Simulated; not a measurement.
# CH2N (doublet): correlated methods under varied settings at distance H1–H2 along a hydrogen transfer = 1.259 Å

Aim: run CH2N (doublet) at one geometry under a spread of methods and options, and see what each costs and gives.

Method: the settings change from run to run; program: unnamed code, Gaussian basis.

11 further runs of the same task are left out: 8 that didn't finish, 3 set aside as unsound or not needed.

## 1. What is computed

The geometry derives from fragments relaxed apart (PBE0/def2-TZVP) and kept rigid, so it is no stationary point. A hydrogen atom is moved between rigid fragments.

4 atoms, charge 0, spin multiplicity 2.

Atoms are counted from 1 here; the program's logs count them from 0.

Bond lengths: H2–C4 1.090 Å, N3–C4 1.160 Å. Angles: H2–C4–N3 180.0°.

## 2. MRCISD+Q(relaxed)(5,4)/6-31G

Contents of in.yaml:

```yaml
crystal:
  periodic: [false, false, false]
  atoms:
    - {symbol: H, position_ang: [0.000000, 0.000000, -1.779271]}
    - {symbol: H, position_ang: [0.000000, 0.000000, -0.520271]}
    - {symbol: N, position_ang: [0.000000, 0.000000, 1.729813]}
    - {symbol: C, position_ang: [0.000000, 0.000000, 0.569729]}
basis:
  gaussian: {orbitals: 6-31G}
magnetization: {spin_polarized: false, initial_magnetization: 1}
correlation: {method: fic_mrcisd_q_relaxed, electrons: outside_noble_gas, active_space: {window: {electrons: 5, orbitals: 4}}}
```

Started as:

```console
dft run in.yaml --threads 1 --pin off --events-out ev --progress --plain --max-ram 2393MiB
```

Standard output, cut to the lines that bear on the results:

```text
Functional definition: HF
  name "HF"
  cite "Fock, Z. Phys. 61, 126 (1930) doi:10.1007/BF01340294"
  parent pbe
[...]
323 factors; integrals over basis functions are off by at most 2.5e-4 eV
[...]
mean field -2538.92101456 eV, -93.3036263428 hartree, gradient 3.4e-6 eV, S^2 0.750000; 0 other end points of the search recorded, 0 dependent functions left out
reference -2538.92101456 eV, -93.3036263428 hartree; 8, 7 occupied and 14, 15 virtual orbitals, 323 factors
state -2539.85899041 eV, -93.3380963192 hartree
contracted CI cycle   1: correlation 0.00000000 eV, 0.0000000000 hartree, residual 1.86e1 eV
contracted CI cycle   2: correlation -4.41199102 eV, -0.1621376795 hartree, residual 4.36e0 eV
contracted CI cycle   3: correlation -4.71485137 eV, -0.1732675920 hartree, residual 1.69e0 eV
contracted CI cycle   4: correlation -4.76681573 eV, -0.1751772469 hartree, residual 5.29e-1 eV
contracted CI cycle   5: correlation -4.77171199 eV, -0.1753571813 hartree, residual 2.05e-1 eV
contracted CI cycle   6: correlation -4.77242131 eV, -0.1753832484 hartree, residual 7.94e-2 eV
contracted CI cycle   7: correlation -4.77254798 eV, -0.1753879033 hartree, residual 3.07e-2 eV
contracted CI cycle   8: correlation -4.77256643 eV, -0.1753885812 hartree, residual 1.34e-2 eV
contracted CI cycle   9: correlation -4.77256993 eV, -0.1753887099 hartree, residual 5.92e-3 eV
contracted CI cycle  10: correlation -4.77257064 eV, -0.1753887360 hartree, residual 2.66e-3 eV
contracted CI cycle  11: correlation -4.77257077 eV, -0.1753887410 hartree, residual 9.44e-4 eV
state -2539.85899041 eV, -93.3380963192 hartree; corrected -2545.03066637 eV, -93.5281519054 hartree
Total energy: -2545.03066637 eV, -93.5281519054 hartree
```

Wall time 1 s (1 thread of Intel Xeon 6975P-C, shared host).

From the report: 12 determinants; active occupations 2.00, 1.93, 1.00, 0.08.

## 3. BCCD(T) on UHF/cc-pVDZ

Contents of in.yaml:

```yaml
crystal:
  periodic: [false, false, false]
  atoms:
    - {symbol: H, position_ang: [0.000000, 0.000000, -1.779271]}
    - {symbol: H, position_ang: [0.000000, 0.000000, -0.520271]}
    - {symbol: N, position_ang: [0.000000, 0.000000, 1.729813]}
    - {symbol: C, position_ang: [0.000000, 0.000000, 0.569729]}
basis:
  gaussian: {orbitals: cc-pVDZ}
magnetization: {spin_polarized: true, initial_magnetization: 1}
correlation: {method: bccd_t, electrons: valence}
```

Launched as before.

Standard output, cut to the lines that bear on the results:

```text
Functional definition: HF
  name "HF"
  cite "Fock, Z. Phys. 61, 126 (1930) doi:10.1007/BF01340294"
  parent pbe
[...]
357 factors; integrals over basis functions are off by at most 1.4e-3 eV
[...]
mean field -2540.50890990 eV, -93.3619804202 hartree, gradient 1.8e-6 eV, S^2 0.797354; 3 other end points of the search recorded, 0 dependent functions left out
2 core orbitals not correlated: weight in the atoms' cores, before any rotation towards them, 1.000 or more for the frozen orbitals, at most 0.000 for the correlated occupied ones
reference -2540.50890990 eV, -93.3619804202 hartree; 6, 5 occupied and 30, 31 virtual orbitals, 357 factors
second order -7.77654769 eV of doubles, -0.00000000 eV of singles
cycle   1  -7.72501248 eV  change    5.2e-2 eV  update   8.5e-2
[...]
cycle  12  -8.11215669 eV  change    8.4e-6 eV  update   1.1e-5
perturbative correction -0.36311837 eV, -0.0133443538 hartree
Total energy: -2548.98418496 eV, -93.6734410337 hartree
```

It took 0.9 s on 1 thread of Intel Xeon 6975P-C, shared host.

From the report: ⟨S²⟩ of the determinant 0.797 (pure doublet: 0.75); correlation -8.4753 eV; largest double amplitude 0.10.

## 4. CASSCF(1,8)/6-31G

in.yaml: that of step 3 with these lines changed.

```diff
@@ -8,4 +8,6 @@
 basis:
-  gaussian: {orbitals: cc-pVDZ}
-magnetization: {spin_polarized: true, initial_magnetization: 1}
-correlation: {method: bccd_t, electrons: valence}
+  gaussian: {orbitals: 6-31G, point_charges: [{charge: -0.50, position_ang: [2.540, -0.189, -0.794]}]}
+magnetization: {spin_polarized: false, initial_magnetization: 1}
+correlation: {active_space: {window: {electrons: 1, orbitals: 8}, states: [{multiplicity: 2, weights: [1, 0.5]}], root: 1}}
+scf: {lower_state_search: off}
+output: {forces: true}
```

The command is unchanged.

Standard output, cut to the lines that bear on the results:

```text
Functional definition: HF
  name "HF"
  cite "Fock, Z. Phys. 61, 126 (1930) doi:10.1007/BF01340294"
  parent pbe
[...]
486 factors; integrals over basis functions are off by at most 1.4e-7 eV
[...]
mean field -2539.20220364 eV, -93.3139598506 hartree, gradient 3.3e-6 eV, S^2 0.750000; 0 other end points of the search recorded, 0 dependent functions left out
reference -2539.20220364 eV, -93.3139598506 hartree; 8, 7 occupied and 14, 15 virtual orbitals, 486 factors
state -2538.77309777 eV, -93.2981905009 hartree
state -2527.19718852 eV, -92.8727836822 hartree
[...]
Total energy: -2527.19718852 eV, -92.8727836822 hartree
Atom 0 at     0.000000     0.000000    -1.779271 Å, force     0.687621    -0.051166     4.587482 eV/Å
Atom 1 at     0.000000     0.000000    -0.520271 Å, force    -0.142997     0.010641    -4.260094 eV/Å
Atom 2 at     0.000000     0.000000     1.729813 Å, force    -0.081902     0.006092     8.973769 eV/Å
Atom 3 at     0.000000     0.000000     0.569729 Å, force    -0.131102     0.009756    -8.867249 eV/Å
Dipole moment:     0.073543    -0.005472    -2.299597 e Å
Checks for a lower state left out: stability, starts, cluster_reference, orbital_swaps, neighbouring_geometries, increment
```

Wall time 0.48 s (1 thread of Intel Xeon 6975P-C, shared host).

From the report: 8 determinants; active occupations (of the averaged states) 0.67, 0.33, 0.00, 0.00, 0.00, 0.00, 0.00, 0.00.

## 5. The runs in one table

Where basis and cores are those of an earlier UCCSDT(Q)/cc-pVDZ run (-2549.0322 eV), and the state is the same kind, the miss against it is given.

```tsv
level	correlated	functions	energy (eV)	from UCCSDT(Q) (meV)	time
MRCISD+Q(relaxed)(5,4)/6-31G	outside noble gas	22	-2545.0307		1 s
BCCD(T) on UHF/cc-pVDZ	valence	38	-2548.9842	48.0	0.9 s
CASSCF(1,8)/6-31G (excited root 1 of an average, beside a point charge)		22	-2527.1972		0.48 s
```

## 6. What came out

| quantity | value |
| --- | --- |
| runs | 3 |
| quickest | CASSCF(1,8)/6-31G (excited root 1 of an average, beside a point charge), 0.48 s |
| slowest | MRCISD+Q(relaxed)(5,4)/6-31G, 1 s |

In words: Total energies in different bases, with other cores or another treatment of relativity can't be set against each other. MRCISD+Q(relaxed)(5,4)/6-31G took 2 times as long as CASSCF(1,8)/6-31G (excited root 1 of an average, beside a point charge); the jobs differ in more than the method.
